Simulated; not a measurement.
**CHSi (doublet): correlated methods under varied settings at distance Si1–H3 = 2.368 Å**

What do other methods and options give for CHSi (doublet) at this geometry, and how long do they take?

The runs use an electronic-structure code, Gaussian basis; the settings change from run to run.

24 further runs of the same task are left out: 5 for a known fault of the program, 16 that didn't finish, 3 set aside as unsound or not needed.

## (1) What is computed

The geometry derives from a PBE0/def2-TZVP stationary point (not a proven minimum). One bond is set to the value named and the two fragments are kept rigid.

3 atoms, charge 0, spin multiplicity 2.

Atoms are counted from 1 here; the program's logs count them from 0.

Bond lengths: Si1–C2 1.726 Å.

## (2) BCCD(T) on ROHF/6-31G

The input, in.yaml:

```yaml
crystal:
  periodic: [false, false, false]
  atoms:
    - {symbol: Si, position_ang: [0.000000, 0.000000, -0.213910]}
    - {symbol: C, position_ang: [0.000000, 0.000000, -1.940180]}
    - {symbol: H, position_ang: [0.000000, 0.000000, 2.154090]}
basis:
  gaussian: {orbitals: 6-31G}
magnetization: {spin_polarized: false, initial_magnetization: 1}
correlation: {method: bccd_t, electrons: outside_noble_gas}
scf: {omitted_lower_state_checks: [cluster_reference]}
```

On the command line:

```bash
dft run in.yaml --threads 1 --pin off --events-out ev --progress --plain --max-ram 2393MiB
```

The log of the run:

```text
Functional definition: HF
  name "HF"
  cite "Fock, Z. Phys. 61, 126 (1930) doi:10.1007/BF01340294"
  parent pbe
  exchange = exact_x
  correlation = 0
these checks for a lower state are left out or cut short: cluster_reference
299 factors; integrals over basis functions are off by at most 1.2e-4 eV
mean field evaluation 1: about -8896.5487 eV, gradient 1.2e1 eV
mean field evaluation 2: about -8896.5506 eV, gradient 1.2e1 eV
mean field evaluation 4: about -8897.1862 eV, gradient 2.5e0 eV
mean field evaluation 8: about -8897.2533 eV, gradient 2.8e-1 eV
mean field evaluation 16: about -8891.1908 eV, gradient 5.0e0 eV
mean field evaluation 32: about -8894.8459 eV, gradient 8.2e0 eV
mean field evaluation 64: about -8897.2601 eV, gradient 6.6e-5 eV
mean field evaluation 96: about -8896.8757 eV, gradient 3.6e0 eV
mean field evaluation 128: about -8897.2616 eV, gradient 2.4e-1 eV
mean field evaluation 160: about -8894.8153 eV, gradient 9.6e0 eV
mean field -8897.26803771 eV, -326.9685696011 hartree, gradient 2.7e-6 eV, S^2 0.750000; 13 other end points of the search recorded, 0 dependent functions left out
6 core orbitals not correlated: weight in the atoms' cores, before any rotation towards them, 1.000 or more for the frozen orbitals, at most 0.000 for the correlated occupied ones
reference -8897.26803771 eV, -326.9685696011 hartree; 5, 4 occupied and 13, 14 virtual orbitals, 299 factors
second order -2.88275017 eV of doubles, -0.02280118 eV of singles
cycle   1  -3.35218217 eV  change   -4.5e-1 eV  update   8.4e-2
cycle   2  -3.65156415 eV  change   -3.0e-1 eV  update   4.3e-2
cycle   3  -3.70782690 eV  change   -5.6e-2 eV  update   2.0e-2
cycle   4  -3.72221966 eV  change   -1.4e-2 eV  update   1.2e-2
cycle   5  -3.72775228 eV  change   -5.5e-3 eV  update   9.5e-3
cycle   6  -3.73201233 eV  change   -4.3e-3 eV  update   8.2e-3
cycle   7  -3.73602647 eV  change   -4.0e-3 eV  update   7.4e-3
cycle   8  -3.74490561 eV  change   -8.9e-3 eV  update   7.0e-3
cycle   9  -3.75811940 eV  change   -1.3e-2 eV  update   6.4e-3
cycle  10  -3.77326650 eV  change   -1.5e-2 eV  update   5.4e-3
cycle  11  -3.79033025 eV  change   -1.7e-2 eV  update   4.5e-3
cycle  12  -3.80236295 eV  change   -1.2e-2 eV  update   3.5e-3
cycle  13  -3.81186961 eV  change   -9.5e-3 eV  update   2.6e-3
cycle  14  -3.81751884 eV  change   -5.6e-3 eV  update   1.7e-3
cycle  15  -3.82207570 eV  change   -4.6e-3 eV  update   9.9e-4
cycle  16  -3.82357299 eV  change   -1.5e-3 eV  update   5.9e-4
cycle  17  -3.82384589 eV  change   -2.7e-4 eV  update   3.6e-4
cycle  18  -3.82393937 eV  change   -9.3e-5 eV  update   2.1e-4
cycle  19  -3.82404927 eV  change   -1.1e-4 eV  update   1.5e-4
cycle  20  -3.82418928 eV  change   -1.4e-4 eV  update   1.0e-4
cycle  21  -3.82424872 eV  change   -5.9e-5 eV  update   7.5e-5
cycle  22  -3.82418940 eV  change    5.9e-5 eV  update   5.4e-5
cycle  23  -3.82408719 eV  change    1.0e-4 eV  update   3.6e-5
cycle  24  -3.82400036 eV  change    8.7e-5 eV  update   2.4e-5
cycle  25  -3.82397005 eV  change    3.0e-5 eV  update   1.5e-5
cycle  26  -3.82393977 eV  change    3.0e-5 eV  update   1.2e-5
cycle  27  -3.82390035 eV  change    3.9e-5 eV  update   9.9e-6
cycle  28  -3.82387207 eV  change    2.8e-5 eV  update   7.4e-6
cycle  29  -3.82384945 eV  change    2.3e-5 eV  update   5.4e-6
cycle  30  -3.82383871 eV  change    1.1e-5 eV  update   3.5e-6
cycle  31  -3.82382980 eV  change    8.9e-6 eV  update   2.5e-6
cycle  32  -3.82382574 eV  change    4.1e-6 eV  update   2.0e-6
perturbative correction -0.59512683 eV, -0.0218705077 hartree
WARN: the results are in doubt because among natural orbitals the method converges to other amplitudes
Total energy: -8901.68699028 eV, -327.1309631128 hartree
In doubt: among natural orbitals the method converges to other amplitudes
Checks for a lower state left out: cluster_reference
```

Wall time 1.1 s (1 thread of Arm Neoverse V1, shared host).

From the report: correlation -4.4190 eV; largest double amplitude 0.55. The program marks this result as in doubt; its last lines say why.

## (3) MRCISD+Q(3,2)/6-31G

in.yaml: that of step 2 with these lines changed.

```diff
@@ -9,3 +9,3 @@
 magnetization: {spin_polarized: false, initial_magnetization: 1}
-correlation: {method: bccd_t, electrons: outside_noble_gas}
-scf: {omitted_lower_state_checks: [cluster_reference]}
+correlation: {method: fic_mrcisd_q, electrons: outside_noble_gas, active_space: {window: {electrons: 3, orbitals: 2}}}
+accuracy: high
```

Same command.

The log of the run:

```text
Functional definition: HF
  name "HF"
  cite "Fock, Z. Phys. 61, 126 (1930) doi:10.1007/BF01340294"
  parent pbe
  exchange = exact_x
  correlation = 0
516 factors; integrals over basis functions are off by at most 3.6e-9 eV
mean field evaluation 1: about -8896.5482 eV, gradient 1.2e1 eV
mean field evaluation 2: about -8896.5505 eV, gradient 1.2e1 eV
mean field evaluation 4: about -8897.1863 eV, gradient 2.5e0 eV
mean field evaluation 8: about -8897.2533 eV, gradient 2.8e-1 eV
mean field evaluation 16: about -8897.2602 eV, gradient 3.6e-8 eV
mean field evaluation 32: about -8897.2681 eV, gradient 1.3e-8 eV
mean field evaluation 64: about -8897.2602 eV, gradient 6.1e-5 eV
mean field evaluation 96: about -8897.2058 eV, gradient 3.1e0 eV
mean field evaluation 128: about -8888.4850 eV, gradient 6.5e0 eV
mean field evaluation 160: about -8897.2680 eV, gradient 5.7e-2 eV
mean field evaluation 192: about -8897.2240 eV, gradient 8.5e-1 eV
mean field -8897.26812546 eV, -326.9685728259 hartree, gradient 1.8e-8 eV, S^2 0.750000; 13 other end points of the search recorded, 0 dependent functions left out
reference -8897.26812546 eV, -326.9685728259 hartree; 11, 10 occupied and 13, 14 virtual orbitals, 516 factors
state -8897.26812546 eV, -326.9685728259 hartree
contracted CI cycle   1: correlation 0.00000000 eV, 0.0000000000 hartree, residual 1.17e1 eV
contracted CI cycle   2: correlation -3.14701477 eV, -0.1156506595 hartree, residual 2.64e0 eV
contracted CI cycle   3: correlation -3.38496188 eV, -0.1243950548 hartree, residual 1.04e0 eV
contracted CI cycle   4: correlation -3.41886147 eV, -0.1256408415 hartree, residual 5.06e-1 eV
contracted CI cycle   5: correlation -3.42731469 eV, -0.1259514918 hartree, residual 2.38e-1 eV
contracted CI cycle   6: correlation -3.42970779 eV, -0.1260394365 hartree, residual 1.53e-1 eV
contracted CI cycle   7: correlation -3.43114722 eV, -0.1260923348 hartree, residual 1.39e-1 eV
contracted CI cycle   8: correlation -3.43222009 eV, -0.1261317619 hartree, residual 1.11e-1 eV
contracted CI cycle   9: correlation -3.43270738 eV, -0.1261496694 hartree, residual 6.69e-2 eV
contracted CI cycle  10: correlation -3.43285192 eV, -0.1261549811 hartree, residual 3.86e-2 eV
contracted CI cycle  11: correlation -3.43290561 eV, -0.1261569541 hartree, residual 2.26e-2 eV
contracted CI cycle  12: correlation -3.43292087 eV, -0.1261575150 hartree, residual 1.07e-2 eV
contracted CI cycle  13: correlation -3.43292417 eV, -0.1261576363 hartree, residual 4.92e-3 eV
contracted CI cycle  14: correlation -3.43292521 eV, -0.1261576745 hartree, residual 3.52e-3 eV
contracted CI cycle  15: correlation -3.43292598 eV, -0.1261577028 hartree, residual 3.35e-3 eV
contracted CI cycle  16: correlation -3.43292651 eV, -0.1261577224 hartree, residual 2.52e-3 eV
contracted CI cycle  17: correlation -3.43292669 eV, -0.1261577290 hartree, residual 1.12e-3 eV
contracted CI cycle  18: correlation -3.43292672 eV, -0.1261577302 hartree, residual 4.09e-4 eV
contracted CI cycle  19: correlation -3.43292673 eV, -0.1261577304 hartree, residual 1.55e-4 eV
contracted CI cycle  20: correlation -3.43292673 eV, -0.1261577304 hartree, residual 6.83e-5 eV
contracted CI cycle  21: correlation -3.43292673 eV, -0.1261577304 hartree, residual 2.86e-5 eV
contracted CI cycle  22: correlation -3.43292673 eV, -0.1261577304 hartree, residual 1.05e-5 eV
contracted CI cycle  23: correlation -3.43292673 eV, -0.1261577304 hartree, residual 3.72e-6 eV
contracted CI cycle  24: correlation -3.43292673 eV, -0.1261577304 hartree, residual 1.37e-6 eV
contracted CI cycle  25: correlation -3.43292673 eV, -0.1261577304 hartree, residual 4.52e-7 eV
state -8897.26812546 eV, -326.9685728259 hartree; corrected -8901.15510650 eV, -327.1114167443 hartree
state -8897.26015887 eV, -326.9682800590 hartree
contracted CI cycle   1: correlation 0.00000000 eV, 0.0000000000 hartree, residual 1.36e1 eV
contracted CI cycle   2: correlation -4.32764845 eV, -0.1590381470 hartree, residual 3.83e0 eV
contracted CI cycle   3: correlation -4.84885024 eV, -0.1781919598 hartree, residual 1.71e0 eV
contracted CI cycle   4: correlation -4.94647014 eV, -0.1817794248 hartree, residual 7.98e-1 eV
contracted CI cycle   5: correlation -4.96926113 eV, -0.1826169783 hartree, residual 3.76e-1 eV
contracted CI cycle   6: correlation -4.97431653 eV, -0.1828027608 hartree, residual 1.66e-1 eV
contracted CI cycle   7: correlation -4.97528842 eV, -0.1828384770 hartree, residual 7.21e-2 eV
contracted CI cycle   8: correlation -4.97549662 eV, -0.1828461281 hartree, residual 3.28e-2 eV
contracted CI cycle   9: correlation -4.97553404 eV, -0.1828475033 hartree, residual 1.43e-2 eV
contracted CI cycle  10: correlation -4.97553919 eV, -0.1828476929 hartree, residual 4.83e-3 eV
contracted CI cycle  11: correlation -4.97553980 eV, -0.1828477151 hartree, residual 1.76e-3 eV
contracted CI cycle  12: correlation -4.97553987 eV, -0.1828477178 hartree, residual 6.84e-4 eV
contracted CI cycle  13: correlation -4.97553989 eV, -0.1828477183 hartree, residual 2.93e-4 eV
contracted CI cycle  14: correlation -4.97553989 eV, -0.1828477184 hartree, residual 1.14e-4 eV
contracted CI cycle  15: correlation -4.97553989 eV, -0.1828477184 hartree, residual 4.39e-5 eV
contracted CI cycle  16: correlation -4.97553989 eV, -0.1828477184 hartree, residual 1.54e-5 eV
contracted CI cycle  17: correlation -4.97553989 eV, -0.1828477184 hartree, residual 5.85e-6 eV
contracted CI cycle  18: correlation -4.97553989 eV, -0.1828477184 hartree, residual 2.02e-6 eV
contracted CI cycle  19: correlation -4.97553989 eV, -0.1828477184 hartree, residual 7.44e-7 eV
contracted CI cycle  20: correlation -4.97553989 eV, -0.1828477184 hartree, residual 3.20e-7 eV
contracted CI cycle  21: correlation -4.97553989 eV, -0.1828477184 hartree, residual 1.37e-7 eV
state -8897.26015887 eV, -326.9682800590 hartree; corrected -8903.43913145 eV, -327.1953531131 hartree
state -8897.26015887 eV, -326.9682800590 hartree; corrected -8903.43913145 eV, -327.1953531131 hartree
WARN: 1 active orbitals are nearly empty or full. The corrections depend on them more than the energy does, and are more stable in an active space without them
WARN: the results are in doubt because another end's mean lies 0.008 eV lower, and its corrected mean 2.284 eV higher
Total energy: -8903.43913145 eV, -327.1953531131 hartree
In doubt: another end's mean lies 0.008 eV lower, and its corrected mean 2.284 eV higher
```

It took 2.2 s on 1 thread of Arm Neoverse V1, shared host.

From the report: 2 determinants; active occupations 2.00, 1.00. The program marks this result as in doubt; its last lines say why.

## (4) CCSDT on ROHF/6-31G

in.yaml: that of step 3 with these lines changed.

```diff
@@ -9,3 +9,3 @@
 magnetization: {spin_polarized: false, initial_magnetization: 1}
-correlation: {method: fic_mrcisd_q, electrons: outside_noble_gas, active_space: {window: {electrons: 3, orbitals: 2}}}
+correlation: {method: ccsdt, electrons: valence}
 accuracy: high
```

The command is unchanged.

The log of the run:

```text
Functional definition: HF
  name "HF"
  cite "Fock, Z. Phys. 61, 126 (1930) doi:10.1007/BF01340294"
  parent pbe
  exchange = exact_x
  correlation = 0
516 factors; integrals over basis functions are off by at most 3.6e-9 eV
mean field evaluation 1: about -8896.5482 eV, gradient 1.2e1 eV
mean field evaluation 2: about -8896.5505 eV, gradient 1.2e1 eV
mean field evaluation 4: about -8897.1863 eV, gradient 2.5e0 eV
mean field evaluation 8: about -8897.2533 eV, gradient 2.8e-1 eV
mean field evaluation 16: about -8897.2602 eV, gradient 3.6e-8 eV
mean field evaluation 32: about -8894.7232 eV, gradient 1.3e1 eV
mean field evaluation 64: about -8892.0377 eV, gradient 1.6e1 eV
mean field evaluation 96: about -8893.5775 eV, gradient 7.8e-9 eV
mean field evaluation 128: about -8897.2490 eV, gradient 6.6e-1 eV
mean field evaluation 160: about -8896.7917 eV, gradient 9.3e-1 eV
mean field evaluation 192: about -8896.7259 eV, gradient 1.9e-2 eV
mean field evaluation 224: about -8897.2602 eV, gradient 1.2e-3 eV
mean field evaluation 256: about -8886.0741 eV, gradient 4.3e1 eV
mean field evaluation 288: about -8886.8786 eV, gradient 4.5e-2 eV
mean field evaluation 320: about -8897.2681 eV, gradient 1.1e-3 eV
mean field evaluation 352: about -8892.3283 eV, gradient 3.0e-2 eV
mean field evaluation 384: about -8897.2602 eV, gradient 4.0e-4 eV
mean field evaluation 416: about -8891.9347 eV, gradient 1.0e0 eV
mean field evaluation 448: about -8893.8615 eV, gradient 2.5e0 eV
mean field evaluation 480: about -8885.8464 eV, gradient 3.3e1 eV
mean field evaluation 512: about -8897.1597 eV, gradient 1.6e0 eV
mean field evaluation 544: about -8897.2681 eV, gradient 6.3e-4 eV
mean field evaluation 576: about -8892.7227 eV, gradient 3.5e-1 eV
mean field evaluation 608: about -8894.9461 eV, gradient 4.5e0 eV
mean field evaluation 640: about -8891.9553 eV, gradient 1.4e-1 eV
mean field evaluation 672: about -8897.2681 eV, gradient 1.9e-3 eV
mean field evaluation 704: about -8892.7182 eV, gradient 2.1e-1 eV
mean field -8897.26812546 eV, -326.9685728259 hartree, gradient 1.8e-8 eV, S^2 0.750000; 13 other end points of the search recorded, 0 dependent functions left out
mean field evaluation 736: about -8897.3037 eV, gradient 1.2e0 eV
mean field evaluation 768: about -8899.9647 eV, gradient 8.2e-9 eV
mean field evaluation 800: about -8897.3000 eV, gradient 1.2e0 eV
mean field evaluation 832: about -8897.2675 eV, gradient 2.4e-7 eV
mean field evaluation 864: about -8899.9119 eV, gradient 1.5e0 eV
mean field evaluation 896: about -8898.5115 eV, gradient 9.6e-6 eV
determinant -8897.26812546 eV, -326.9685728259 hartree, with singles and doubles -8901.00568577 eV, -327.1059256335 hartree
determinant -8897.26015887 eV, -326.9682800590 hartree, with singles and doubles -8902.92019774 eV, -327.1762826508 hartree
determinant -8896.72501274 eV, -326.9486138013 hartree, with singles and doubles -8902.36029705 eV, -327.1557066801 hartree
determinant -8896.06679837 eV, -326.9244248695 hartree, with singles and doubles -8902.58129356 eV, -327.1638281521 hartree
determinant -8893.57751429 eV, -326.8329453667 hartree, with singles and doubles -8898.20802035 eV, -327.0031133257 hartree
determinant -8897.26015887 eV, -326.9682800590 hartree, with singles and doubles -8902.96235276 eV, -327.1778318194 hartree
determinant -8896.06679837 eV, -326.9244248695 hartree, with singles and doubles -8902.61973546 eV, -327.1652408657 hartree
unrestricted determinant -8899.96467181 eV, -327.0676690764 hartree, S^2 2.2851
6 core orbitals not correlated: weight in the atoms' cores, before any rotation towards them, 1.000 or more for the frozen orbitals, at most 0.000 for the correlated occupied ones
reference -8897.26015887 eV, -326.9682800590 hartree; 5, 4 occupied and 13, 14 virtual orbitals, 516 factors
second order -4.85834018 eV of doubles, -0.00918754 eV of singles
cycle   1  -5.70219348 eV  change    4.1e-7 eV  update   9.3e-2
cycle   2  -6.06263776 eV  change   -3.6e-1 eV  update   5.9e-2
cycle   3  -6.00930607 eV  change    5.3e-2 eV  update   4.0e-2
cycle   4  -6.06710578 eV  change   -5.8e-2 eV  update   2.0e-2
cycle   5  -6.16199195 eV  change   -9.5e-2 eV  update   1.3e-2
cycle   6  -6.16398721 eV  change   -2.0e-3 eV  update   7.9e-3
cycle   7  -6.15423525 eV  change    9.8e-3 eV  update   5.8e-3
cycle   8  -6.17384758 eV  change   -2.0e-2 eV  update   5.2e-3
cycle   9  -6.18443390 eV  change   -1.1e-2 eV  update   4.0e-3
cycle  10  -6.17245507 eV  change    1.2e-2 eV  update   3.2e-3
cycle  11  -6.17854935 eV  change   -6.1e-3 eV  update   2.8e-3
cycle  12  -6.18496808 eV  change   -6.4e-3 eV  update   2.2e-3
cycle  13  -6.18246967 eV  change    2.5e-3 eV  update   1.3e-3
cycle  14  -6.18267488 eV  change   -2.1e-4 eV  update   9.3e-4
cycle  15  -6.18305343 eV  change   -3.8e-4 eV  update   6.2e-4
cycle  16  -6.18342241 eV  change   -3.7e-4 eV  update   4.0e-4
cycle  17  -6.18237759 eV  change    1.0e-3 eV  update   2.5e-4
cycle  18  -6.18250681 eV  change   -1.3e-4 eV  update   1.3e-4
cycle  19  -6.18234642 eV  change    1.6e-4 eV  update   7.7e-5
cycle  20  -6.18242641 eV  change   -8.0e-5 eV  update   4.4e-5
cycle  21  -6.18250525 eV  change   -7.9e-5 eV  update   2.5e-5
cycle  22  -6.18250088 eV  change    4.4e-6 eV  update   1.6e-5
cycle  23  -6.18248679 eV  change    1.4e-5 eV  update   9.0e-6
cycle  24  -6.18247792 eV  change    8.9e-6 eV  update   5.9e-6
cycle  25  -6.18247010 eV  change    7.8e-6 eV  update   3.6e-6
cycle  26  -6.18246891 eV  change    1.2e-6 eV  update   1.8e-6
cycle  27  -6.18246860 eV  change    3.1e-7 eV  update   1.3e-6
cycle  28  -6.18246804 eV  change    5.6e-7 eV  update   8.5e-7
cycle  29  -6.18246736 eV  change    6.9e-7 eV  update   5.6e-7
cycle  30  -6.18246748 eV  change   -1.2e-7 eV  update   3.8e-7
cycle  31  -6.18246762 eV  change   -1.4e-7 eV  update   3.1e-7
cycle  32  -6.18246784 eV  change   -2.2e-7 eV  update   2.0e-7
cycle  33  -6.18246792 eV  change   -7.9e-8 eV  update   1.6e-7
cycle  34  -6.18246801 eV  change   -9.1e-8 eV  update   1.1e-7
cycle  35  -6.18246800 eV  change    9.6e-9 eV  update   7.0e-8
cycle  36  -6.18246797 eV  change    2.7e-8 eV  update   4.7e-8
cycle  37  -6.18246796 eV  change    6.8e-9 eV  update   2.8e-8
cycle  38  -6.18246796 eV  change    9.6e-9 eV  update   1.7e-8
cycle  39  -6.18246795 eV  change    2.0e-9 eV  update   1.1e-8
cycle  40  -6.18246795 eV  change   5.7e-10 eV  update   8.1e-9
cycle  41  -6.18246795 eV  change    2.1e-9 eV  update   6.2e-9
cycle  42  -6.18246795 eV  change    3.7e-9 eV  update   4.7e-9
cycle  43  -6.18246794 eV  change    3.6e-9 eV  update   3.6e-9
cycle  44  -6.18246794 eV  change    4.1e-9 eV  update   2.6e-9
cycle  45  -6.18246794 eV  change   1.5e-10 eV  update   1.7e-9
cycle  46  -6.18246794 eV  change   4.4e-10 eV  update   1.3e-9
cycle  47  -6.18246794 eV  change   4.5e-10 eV  update  9.6e-10
cycle  48  -6.18246794 eV  change   6.1e-10 eV  update  4.9e-10
cycle  49  -6.18246794 eV  change   4.3e-10 eV  update  2.6e-10
cycle  50  -6.18246794 eV  change   4.2e-10 eV  update  1.6e-10
WARN: these amplitudes may be one of several solutions (largest doubles amplitude 0.43, level shift 0.33 eV)
Total energy: -8903.44262681 eV, -327.1954815651 hartree
```

Run time: 4.5 s. Hardware: 1 thread of Arm Neoverse V1, shared host.

From the report: correlation -6.1825 eV; T1 0.075; largest double amplitude 0.43. The report flags that the cluster equations may have other roots.

## (5) CASSCF(5,7)/6-31G

in.yaml: that of step 4 with these lines changed.

```diff
@@ -9,3 +9,2 @@
 magnetization: {spin_polarized: false, initial_magnetization: 1}
-correlation: {method: ccsdt, electrons: valence}
-accuracy: high
+correlation: {active_space: {window: {electrons: 5, orbitals: 7}, states: [{multiplicity: 2, weights: [1, 0.5]}], root: 0}}
```

The command is unchanged.

The log of the run:

```text
Functional definition: HF
  name "HF"
  cite "Fock, Z. Phys. 61, 126 (1930) doi:10.1007/BF01340294"
  parent pbe
  exchange = exact_x
  correlation = 0
505 factors; integrals over basis functions are off by at most 5.6e-8 eV
mean field evaluation 1: about -8896.5485 eV, gradient 1.2e1 eV
mean field evaluation 2: about -8896.5506 eV, gradient 1.2e1 eV
mean field evaluation 4: about -8897.1863 eV, gradient 2.5e0 eV
mean field evaluation 8: about -8897.2533 eV, gradient 2.8e-1 eV
mean field evaluation 16: about -8891.1911 eV, gradient 5.0e0 eV
mean field evaluation 32: about -8894.8462 eV, gradient 8.2e0 eV
mean field evaluation 64: about -8897.2602 eV, gradient 6.8e-5 eV
mean field evaluation 96: about -8896.8758 eV, gradient 3.6e0 eV
mean field evaluation 128: about -8897.2618 eV, gradient 2.4e-1 eV
mean field evaluation 160: about -8894.8155 eV, gradient 9.6e0 eV
mean field -8897.26812544 eV, -326.9685728251 hartree, gradient 1.5e-6 eV, S^2 0.750000; 13 other end points of the search recorded, 0 dependent functions left out
reference -8897.26812544 eV, -326.9685728251 hartree; 11, 10 occupied and 13, 14 virtual orbitals, 505 factors
state -8901.02073424 eV, -327.1064786549 hartree
state -8901.00712054 eV, -327.1059783604 hartree
Total energy: -8901.02073424 eV, -327.1064786549 hartree
```

Wall time 2.4 s (1 thread of Arm Neoverse V1, shared host).

From the report: 735 determinants; active occupations (of the averaged states) 1.56, 1.50, 1.26, 0.49, 0.11, 0.07, 0.01.

[end of part 1 of 2]
